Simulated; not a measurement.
**C2H (doublet): the correlation ladder at distance C1–C2 = 2.187 Å, 6-31G**

Aim: climb from Hartree-Fock through coupled cluster and multireference methods for C2H (doublet) at one geometry and basis, and see what each rung misses.

Computed with an electronic-structure code, Gaussian basis. Level: 6-31G, core rule «outside noble gas», up to 2 orbitals frozen.

Plan: UHF; CCSD(T) on ROHF; CCSD(T) on UHF; BCCD(T) on ROHF; CISD as a restricted active space (open shells left free, so some higher excitations enter); CCSDT(Q) on ROHF; CCSDT(Q) on UHF; CISDTQ; CCSDTQ on ROHF; CASSCF and MRCISD+Q, 3 electrons in 3 orbitals; CASSCF and NEVPT2, 3 electrons in 3 orbitals; CASSCF and MRCISD+Q, 9 electrons in 9 orbitals; CASSCF and NEVPT4(SD), 9 electrons in 9 orbitals; CASSCF and NEVPT2, 9 electrons in 9 orbitals; Full CI; Full CI in the symmetry of the determinant.

31 further runs of the same task are left out: 5 for a known fault of the program, 22 that didn't finish, 4 set aside as unsound or not needed. Runs told in other sessions of the task aren't counted.

### Step 1. The geometry

The geometry derives from a PBE0/def2-TZVP stationary point (not a proven minimum). One bond is set to the value named and the two fragments are kept rigid.

3 atoms, charge 0, spin multiplicity 2.

Atoms are counted from 1 here; the program's logs count them from 0.

Bond lengths: C1–H3 1.066 Å.

In the tables R marks a restricted open-shell determinant and U an unrestricted one; 'pair' is the active space of 3 electrons in 3 orbitals; 'valence' is the active space of 9 electrons in 9 orbitals; energies count from the table's Hartree-Fock row.

### Step 2. UHF

in.yaml reads:

```yaml
crystal:
  periodic: [false, false, false]
  atoms:
    - {symbol: C, position_ang: [0.000000, 0.000000, 0.373661]}
    - {symbol: C, position_ang: [0.000000, 0.000000, -1.813339]}
    - {symbol: H, position_ang: [0.000000, 0.000000, 1.439678]}
basis:
  gaussian: {orbitals: 6-31G}
magnetization: {spin_polarized: true, initial_magnetization: 1}
hamiltonian: {xc: hf}
output: {orbitals: {seedname: orbitals}}
```

Started as:

```console
$ dft run in.yaml --threads 1 --pin off --events-out ev --progress --plain --max-ram 2393MiB
```

Standard output:

```text
Functional definition: HF
  name "HF"
  cite "Fock, Z. Phys. 61, 126 (1930) doi:10.1007/BF01340294"
  parent pbe
  exchange = exact_x
  correlation = 0
286 factors; integrals over basis functions are off by at most 2.8e-4 eV
mean field evaluation 1: about -2059.2634 eV, gradient 1.9e1 eV
mean field evaluation 2: about -2059.2641 eV, gradient 1.9e1 eV
mean field evaluation 4: about -2062.2417 eV, gradient 4.3e0 eV
mean field evaluation 8: about -2062.5167 eV, gradient 1.4e0 eV
mean field evaluation 16: about -2067.1123 eV, gradient 1.3e0 eV
mean field evaluation 32: about -2067.1553 eV, gradient 8.2e-6 eV
mean field evaluation 64: about -2066.5208 eV, gradient 6.8e-1 eV
mean field evaluation 96: about -2063.2326 eV, gradient 3.7e0 eV
mean field evaluation 128: about -2062.0463 eV, gradient 6.7e0 eV
mean field evaluation 160: about -2062.5472 eV, gradient 1.1e-5 eV
mean field -2067.15528385 eV, -75.9665555135 hartree, gradient 1.4e-5 eV, S^2 2.342424; 9 other end points of the search recorded, 0 dependent functions left out
reference -2067.15528385 eV, -75.9665555135 hartree; 7, 6 occupied and 13, 14 virtual orbitals, 286 factors
Total energy: -2067.15528385 eV, -75.9665555135 hartree
```

Run time: 0.27 s. Hardware: 1 thread of Arm Neoverse V1, shared host.

From the report: ⟨S²⟩ of the determinant 2.342 (pure doublet: 0.75). The determinant of HF (⟨S²⟩ 2.34) is far from a pure spin state, so its energy mixes those of several spin states; that is harmless only where they are near-degenerate.

### Step 3. CCSD(T) on ROHF

Changes to in.yaml since step 2:

```diff
@@ -8,4 +8,3 @@
   gaussian: {orbitals: 6-31G}
-magnetization: {spin_polarized: true, initial_magnetization: 1}
-hamiltonian: {xc: hf}
-output: {orbitals: {seedname: orbitals}}
+magnetization: {spin_polarized: false, initial_magnetization: 1}
+correlation: {method: ccsd_t, electrons: outside_noble_gas}
```

The command is unchanged.

Standard output, shortened:

```text
Functional definition: HF
  name "HF"
  cite "Fock, Z. Phys. 61, 126 (1930) doi:10.1007/BF01340294"
  parent pbe
[...]
286 factors; integrals over basis functions are off by at most 2.8e-4 eV
[...]
mean field -2064.35508078 eV, -75.8636499485 hartree, gradient 2.3e-6 eV, S^2 0.750000; 18 other end points of the search recorded, 0 dependent functions left out
[...]
determinant -2064.35508078 eV, -75.8636499485 hartree, with singles and doubles -2069.59719952 eV, -76.0562942591 hartree
determinant -2063.93127314 eV, -75.8480753051 hartree, with singles and doubles -2069.21554558 eV, -76.0422687354 hartree
determinant -2063.80786246 eV, -75.8435400462 hartree, with singles and doubles -2067.67465100 eV, -75.9856419041 hartree
determinant -2063.17097832 eV, -75.8201349859 hartree, with singles and doubles -2067.51907379 eV, -75.9799245471 hartree
[...]
determinant -2063.93127314 eV, -75.8480753051 hartree, with singles and doubles -2069.52724696 eV, -76.0537235498 hartree
determinant -2062.53726343 eV, -75.7968463932 hartree, with singles and doubles -2069.70437667 eV, -76.0602329465 hartree
unrestricted determinant -2067.15528385 eV, -75.9665555135 hartree, S^2 2.3424
2 core orbitals not correlated: weight in the atoms' cores, before any rotation towards them, 1.000 or more for the frozen orbitals, at most 0.000 for the correlated occupied ones
reference -2062.53726343 eV, -75.7968463932 hartree; 5, 4 occupied and 13, 14 virtual orbitals, 286 factors
second order -6.73121953 eV of doubles, -0.00437390 eV of singles
cycle   1  -5.75355192 eV  change   -8.0e-1 eV  update   1.5e-1
[...]
cycle  34  -7.16713757 eV  change   -2.5e-6 eV  update   1.5e-6
perturbative correction -0.68824912 eV, -0.0252926887 hartree
WARN: the results are in doubt because among natural orbitals full CI differs from the method by -0.298 eV
Total energy: -2070.39265013 eV, -76.0855265296 hartree
In doubt: among natural orbitals full CI differs from the method by -0.298 eV
```

Run time: 2.2 s. Hardware: 1 thread of Arm Neoverse V1, shared host.

From the report: correlation -7.8554 eV; T1 0.113; largest double amplitude 0.40. Mind the lines of doubt at the end of the log.

### Step 4. CCSD(T) on UHF

Changes to in.yaml since step 3:

```diff
@@ -8,3 +8,3 @@
   gaussian: {orbitals: 6-31G}
-magnetization: {spin_polarized: false, initial_magnetization: 1}
+magnetization: {spin_polarized: true, initial_magnetization: 1}
 correlation: {method: ccsd_t, electrons: outside_noble_gas}
```

Launched as before.

Standard output, shortened:

```text
Functional definition: HF
  name "HF"
  cite "Fock, Z. Phys. 61, 126 (1930) doi:10.1007/BF01340294"
  parent pbe
[...]
286 factors; integrals over basis functions are off by at most 2.8e-4 eV
[...]
mean field -2067.15528385 eV, -75.9665555135 hartree, gradient 3.4e-6 eV, S^2 2.342424; 17 other end points of the search recorded, 0 dependent functions left out
determinant -2067.15528385 eV, -75.9665555135 hartree, with singles and doubles -2070.19586302 eV, -76.0782947368 hartree
determinant -2066.51776064 eV, -75.9431269676 hartree, with singles and doubles -2069.69045618 eV, -76.0597213782 hartree
determinant -2066.50544043 eV, -75.9426742082 hartree, with singles and doubles -2069.73406100 eV, -76.0613238257 hartree
determinant -2066.50054900 eV, -75.9424944515 hartree, with singles and doubles -2068.86756920 eV, -76.0294808394 hartree
[...]
determinant -2065.71680422 eV, -75.9136923618 hartree, with singles and doubles -2070.10422060 eV, -76.0749269399 hartree
determinant -2065.54005070 eV, -75.9071967897 hartree, with singles and doubles -2070.11145807 eV, -76.0751929121 hartree
determinant -2065.28809759 eV, -75.8979376839 hartree, with singles and doubles -2069.81515627 eV, -76.0643040219 hartree
2 core orbitals not correlated: weight in the atoms' cores, before any rotation towards them, 1.000 or more for the frozen orbitals, at most 0.000 for the correlated occupied ones
reference -2067.15528385 eV, -75.9665555135 hartree; 5, 4 occupied and 13, 14 virtual orbitals, 286 factors
second order -1.87953151 eV of doubles, -0.00000000 eV of singles
cycle   1  -3.11196374 eV  change   -1.4e-6 eV  update   4.9e-6
[...]
cycle   6  -3.11193546 eV  change    4.2e-6 eV  update   1.1e-6
perturbative correction -0.12765947 eV, -0.0046913990 hartree
WARN: the results are in doubt because among natural orbitals full CI differs from the method by -0.117 eV
Total energy: -2070.39487878 eV, -76.0856084313 hartree
In doubt: among natural orbitals full CI differs from the method by -0.117 eV
```

Wall time 2.4 s (1 thread of Arm Neoverse V1, shared host).

From the report: ⟨S²⟩ of the determinant 2.342 (pure doublet: 0.75); correlation -3.2396 eV; T1 0.078; largest double amplitude 0.15. The determinant of CCSD(T) (⟨S²⟩ 2.34) is far from a pure spin state, so its energy mixes those of several spin states; high orders of coupled cluster remove much of that, low ones don't. The program marks this result as in doubt; its last lines say why.

### Step 5. BCCD(T) on ROHF

Changes to in.yaml since step 4:

```diff
@@ -8,3 +8,3 @@
   gaussian: {orbitals: 6-31G}
-magnetization: {spin_polarized: true, initial_magnetization: 1}
-correlation: {method: ccsd_t, electrons: outside_noble_gas}
+magnetization: {spin_polarized: false, initial_magnetization: 1}
+correlation: {method: bccd_t, electrons: outside_noble_gas}
```

Same command.

Standard output, shortened:

```text
Functional definition: HF
  name "HF"
  cite "Fock, Z. Phys. 61, 126 (1930) doi:10.1007/BF01340294"
  parent pbe
[...]
286 factors; integrals over basis functions are off by at most 2.8e-4 eV
[...]
mean field -2064.35508078 eV, -75.8636499485 hartree, gradient 2.3e-6 eV, S^2 0.750000; 18 other end points of the search recorded, 0 dependent functions left out
[...]
determinant -2064.35508078 eV, -75.8636499485 hartree, with singles and doubles -2069.59719952 eV, -76.0562942591 hartree
determinant -2063.93127314 eV, -75.8480753051 hartree, with singles and doubles -2069.21554558 eV, -76.0422687354 hartree
determinant -2063.80786246 eV, -75.8435400462 hartree, with singles and doubles -2067.67465100 eV, -75.9856419041 hartree
determinant -2063.17097832 eV, -75.8201349859 hartree, with singles and doubles -2067.51907379 eV, -75.9799245471 hartree
[...]
determinant -2063.93127314 eV, -75.8480753051 hartree, with singles and doubles -2069.52724696 eV, -76.0537235498 hartree
determinant -2062.53726343 eV, -75.7968463932 hartree, with singles and doubles -2069.70437667 eV, -76.0602329465 hartree
unrestricted determinant -2067.15528385 eV, -75.9665555135 hartree, S^2 2.3424
2 core orbitals not correlated: weight in the atoms' cores, before any rotation towards them, 1.000 or more for the frozen orbitals, at most 0.000 for the correlated occupied ones
reference -2062.53726343 eV, -75.7968463932 hartree; 5, 4 occupied and 13, 14 virtual orbitals, 286 factors
second order -6.73121953 eV of doubles, -0.00437390 eV of singles
cycle   1  -6.82968846 eV  change    3.4e-1 eV  update   1.1e-1
[...]
cycle  36  -6.94363270 eV  change    9.0e-6 eV  update   4.3e-6
perturbative correction -0.82222466 eV, -0.0302161988 hartree
WARN: the results are in doubt because among natural orbitals full CI differs from the method by -0.210 eV
Total energy: -2070.30312079 eV, -76.0822363873 hartree
In doubt: among natural orbitals full CI differs from the method by -0.210 eV
```

Wall time 2.6 s (1 thread of Arm Neoverse V1, shared host).

From the report: correlation -7.7659 eV; largest double amplitude 0.42. The program marks this result as in doubt; its last lines say why.

### Step 6. CISD as a restricted active space (open shells left free, so some higher excitations enter)

Changes to in.yaml since step 5:

```diff
@@ -9,2 +9,2 @@
 magnetization: {spin_polarized: false, initial_magnetization: 1}
-correlation: {method: bccd_t, electrons: outside_noble_gas}
+correlation: {active_space: {ras: {orbitals: [4, 1, 13], electrons: 9, max_holes: 2, max_particles: 2}, fixed_orbitals: true}}
```

Same command.

Standard output, shortened:

```text
Functional definition: HF
  name "HF"
  cite "Fock, Z. Phys. 61, 126 (1930) doi:10.1007/BF01340294"
  parent pbe
[...]
286 factors; integrals over basis functions are off by at most 2.8e-4 eV
[...]
mean field -2064.35508078 eV, -75.8636499485 hartree, gradient 2.6e-6 eV, S^2 0.750000; 19 other end points of the search recorded, 0 dependent functions left out
reference -2064.35508078 eV, -75.8636499485 hartree; 7, 6 occupied and 13, 14 virtual orbitals, 286 factors
state -2068.88418368 eV, -76.0300914103 hartree
Total energy: -2068.88418368 eV, -76.0300914103 hartree
```

It took 0.81 s on 1 thread of Arm Neoverse V1, shared host.

From the report: 2,264 determinants.

### Step 7. CCSDT(Q) on ROHF

Changes to in.yaml since step 6:

```diff
@@ -9,2 +9,2 @@
 magnetization: {spin_polarized: false, initial_magnetization: 1}
-correlation: {active_space: {ras: {orbitals: [4, 1, 13], electrons: 9, max_holes: 2, max_particles: 2}, fixed_orbitals: true}}
+correlation: {method: ccsdt_q, electrons: outside_noble_gas}
```

The command is unchanged.

Standard output, shortened:

```text
Functional definition: HF
  name "HF"
  cite "Fock, Z. Phys. 61, 126 (1930) doi:10.1007/BF01340294"
  parent pbe
[...]
442 factors; integrals over basis functions are off by at most 5.4e-8 eV
[...]
mean field -2064.35511692 eV, -75.8636512766 hartree, gradient 1.8e-6 eV, S^2 0.750000; 20 other end points of the search recorded, 0 dependent functions left out
[...]
determinant -2064.35511692 eV, -75.8636512766 hartree, with singles and doubles -2069.59725110 eV, -76.0562961546 hartree
determinant -2063.93130040 eV, -75.8480763069 hartree, with singles and doubles -2069.21557687 eV, -76.0422698851 hartree
determinant -2063.80791029 eV, -75.8435418038 hartree, with singles and doubles -2067.67471059 eV, -75.9856440940 hartree
determinant -2063.17101272 eV, -75.8201362500 hartree, with singles and doubles -2067.51913072 eV, -75.9799266392 hartree
[...]
determinant -2063.93130040 eV, -75.8480763069 hartree, with singles and doubles -2069.52729071 eV, -76.0537251575 hartree
determinant -2062.53731017 eV, -75.7968481107 hartree, with singles and doubles -2069.70438974 eV, -76.0602334269 hartree
unrestricted determinant -2067.15529667 eV, -75.9665559843 hartree, S^2 2.3424
2 core orbitals not correlated: weight in the atoms' cores, before any rotation towards them, 1.000 or more for the frozen orbitals, at most 0.000 for the correlated occupied ones
reference -2062.53731017 eV, -75.7968481107 hartree; 5, 4 occupied and 13, 14 virtual orbitals, 442 factors
second order -6.73128612 eV of doubles, -0.00437377 eV of singles
cycle   1  -5.75358231 eV  change   -8.0e-1 eV  update   1.6e-1
[...]
cycle  47  -7.85761370 eV  change   -3.1e-7 eV  update   1.7e-7
perturbative correction -0.21002158 eV, -0.0077181509 hartree
WARN: the results are in doubt because among natural orbitals full CI differs from the method by -0.081 eV
Total energy: -2070.60494546 eV, -76.0933282392 hartree
In doubt: among natural orbitals full CI differs from the method by -0.081 eV
```

Run time: 10 s. Hardware: 1 thread of Arm Neoverse V1, shared host.

From the report: correlation -8.0676 eV; T1 0.118; largest double amplitude 0.45. The program marks this result as in doubt; its last lines say why.

### Step 8. CCSDT(Q) on UHF

Changes to in.yaml since step 7:

```diff
@@ -8,3 +8,3 @@
   gaussian: {orbitals: 6-31G}
-magnetization: {spin_polarized: false, initial_magnetization: 1}
+magnetization: {spin_polarized: true, initial_magnetization: 1}
 correlation: {method: ccsdt_q, electrons: outside_noble_gas}
```

Same command.

Standard output, shortened:

```text
Functional definition: HF
  name "HF"
  cite "Fock, Z. Phys. 61, 126 (1930) doi:10.1007/BF01340294"
  parent pbe
[...]
442 factors; integrals over basis functions are off by at most 5.4e-8 eV
[...]
mean field -2067.15529667 eV, -75.9665559843 hartree, gradient 3.4e-6 eV, S^2 2.342427; 19 other end points of the search recorded, 0 dependent functions left out
determinant -2067.15529667 eV, -75.9665559843 hartree, with singles and doubles -2070.19587765 eV, -76.0782952746 hartree
determinant -2066.51778435 eV, -75.9431278387 hartree, with singles and doubles -2069.69049711 eV, -76.0597228822 hartree
determinant -2066.50546177 eV, -75.9426749924 hartree, with singles and doubles -2069.73410492 eV, -76.0613254397 hartree
determinant -2066.50055653 eV, -75.9424947280 hartree, with singles and doubles -2068.86758640 eV, -76.0294814714 hartree
[...]
determinant -2065.72358671 eV, -75.9139416140 hartree, with singles and doubles -2070.10217017 eV, -76.0748515881 hartree
determinant -2065.71684607 eV, -75.9136939000 hartree, with singles and doubles -2070.10425135 eV, -76.0749280699 hartree
determinant -2065.54008436 eV, -75.9071980270 hartree, with singles and doubles -2070.11147307 eV, -76.0751934632 hartree
determinant -2065.28813596 eV, -75.8979390940 hartree, with singles and doubles -2069.81519370 eV, -76.0643053975 hartree
2 core orbitals not correlated: weight in the atoms' cores, before any rotation towards them, 1.000 or more for the frozen orbitals, at most 0.000 for the correlated occupied ones
reference -2067.15529667 eV, -75.9665559843 hartree; 5, 4 occupied and 13, 14 virtual orbitals, 442 factors
second order -1.87955064 eV of doubles, -0.00000000 eV of singles
cycle   1  -2.35840753 eV  change   -4.8e-1 eV  update   7.6e-2
[...]
cycle  58  -3.37097751 eV  change   -2.9e-7 eV  update   1.2e-7
perturbative correction -0.03500970 eV, -0.0012865827 hartree
Total energy: -2070.56128387 eV, -76.0917237054 hartree
```

Wall time 7 s (1 thread of Arm Neoverse V1, shared host).

From the report: ⟨S²⟩ of the determinant 2.342 (pure doublet: 0.75); correlation -3.4060 eV; T1 0.102; largest double amplitude 0.29. The determinant of CCSDT(Q) (⟨S²⟩ 2.34) is far from a pure spin state, so its energy mixes those of several spin states; high orders of coupled cluster remove much of that, low ones don't.

### Step 9. CISDTQ

Changes to in.yaml since step 8:

```diff
@@ -8,3 +8,3 @@
   gaussian: {orbitals: 6-31G}
-magnetization: {spin_polarized: true, initial_magnetization: 1}
-correlation: {method: ccsdt_q, electrons: outside_noble_gas}
+magnetization: {spin_polarized: false, initial_magnetization: 1}
+correlation: {active_space: {ras: {orbitals: [4, 1, 13], electrons: 9, max_holes: 4, max_particles: 4}, fixed_orbitals: true}}
```

Launched as before.

Standard output, shortened:

```text
Functional definition: HF
  name "HF"
  cite "Fock, Z. Phys. 61, 126 (1930) doi:10.1007/BF01340294"
  parent pbe
[...]
286 factors; integrals over basis functions are off by at most 2.8e-4 eV
[...]
mean field -2064.35508078 eV, -75.8636499485 hartree, gradient 2.6e-6 eV, S^2 0.750000; 19 other end points of the search recorded, 0 dependent functions left out
reference -2064.35508078 eV, -75.8636499485 hartree; 7, 6 occupied and 13, 14 virtual orbitals, 286 factors
state -2070.51190598 eV, -76.0899091012 hartree
Total energy: -2070.51190598 eV, -76.0899091012 hartree
```

It took 14 s on 1 thread of Arm Neoverse V1, shared host.

From the report: 257,642 determinants.

### Step 10. CCSDTQ on ROHF

Changes to in.yaml since step 9:

```diff
@@ -9,2 +9,2 @@
 magnetization: {spin_polarized: false, initial_magnetization: 1}
-correlation: {active_space: {ras: {orbitals: [4, 1, 13], electrons: 9, max_holes: 4, max_particles: 4}, fixed_orbitals: true}}
+correlation: {method: ccsdtq, electrons: outside_noble_gas}
```

Same command.

Standard output, shortened:

```text
Functional definition: HF
  name "HF"
  cite "Fock, Z. Phys. 61, 126 (1930) doi:10.1007/BF01340294"
  parent pbe
[...]
442 factors; integrals over basis functions are off by at most 5.4e-8 eV
[...]
mean field -2064.35511692 eV, -75.8636512766 hartree, gradient 1.8e-6 eV, S^2 0.750000; 20 other end points of the search recorded, 0 dependent functions left out
[...]
determinant -2064.35511692 eV, -75.8636512766 hartree, with singles and doubles -2069.59725110 eV, -76.0562961546 hartree
determinant -2063.93130040 eV, -75.8480763069 hartree, with singles and doubles -2069.21557687 eV, -76.0422698851 hartree
determinant -2063.80791029 eV, -75.8435418038 hartree, with singles and doubles -2067.67471059 eV, -75.9856440940 hartree
determinant -2063.17101272 eV, -75.8201362500 hartree, with singles and doubles -2067.51913072 eV, -75.9799266392 hartree
[...]
determinant -2064.35511692 eV, -75.8636512766 hartree, with singles and doubles -2069.98915868 eV, -76.0706984925 hartree
determinant -2063.93130040 eV, -75.8480763069 hartree, with singles and doubles -2069.52729071 eV, -76.0537251575 hartree
determinant -2062.53731017 eV, -75.7968481107 hartree, with singles and doubles -2069.70438974 eV, -76.0602334269 hartree
unrestricted determinant -2067.15529667 eV, -75.9665559843 hartree, S^2 2.3424
2 core orbitals not correlated: weight in the atoms' cores, before any rotation towards them, 1.000 or more for the frozen orbitals, at most 0.000 for the correlated occupied ones
reference -2062.53731017 eV, -75.7968481107 hartree; 5, 4 occupied and 13, 14 virtual orbitals, 442 factors
second order -6.73128612 eV of doubles, -0.00437377 eV of singles
cycle   1  -5.75358231 eV  change   -8.0e-1 eV  update   1.6e-1
[...]
cycle  52  -8.03450821 eV  change   -3.6e-7 eV  update   4.1e-7
WARN: these amplitudes may be one of several solutions (largest doubles amplitude 0.47, level shift 4.97 eV)
Total energy: -2070.57181838 eV, -76.0921108415 hartree
```

Wall time 1.7 min (1 thread of Arm Neoverse V1, shared host); peak memory 0.45 GiB.

From the report: correlation -8.0345 eV; T1 0.115; largest double amplitude 0.47. The report flags that the cluster equations may have other roots.

[end of part 1 of 2]
